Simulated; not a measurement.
System: 2H MoSe2. Method: r²SCAN (PAW).

Numerical settings: plane-wave cutoff 560 eV, 12×12×4 k mesh (along the axes of the cell as run), Fermi–Dirac smearing 0.01 eV, no spin polarisation, scalar-relativistic PAW data made under PBE.

Properties against volume:

Shape and atoms are relaxed at each volume.

```csv
V (Å³/atom),P (GPa),direct gap at Γ (eV),smallest gap on the k mesh (eV),c (Å)
20.841,1.10,2.601,1.072,13.196
21.275,0.45,2.635,1.142,13.413
21.710,0.00,2.672,1.213,13.643
22.144,-0.29,2.714,1.259,13.887
22.578,-0.48,2.754,1.294,14.139
```

The fundamental gap (1.19 eV at the equilibrium volume, with added k points) lies elsewhere than Γ–Γ.

Measured, for comparison: band gap 1.09 eV (room temperature, not corrected to a static lattice, bulk 2H; as tabulated in Bastos et al. (2019), arXiv:1903.08112).

Note: the cell comes from a level without a dispersion term, which matters for the spacing of layers, chains or molecules.

Spin–orbit coupling is not included.
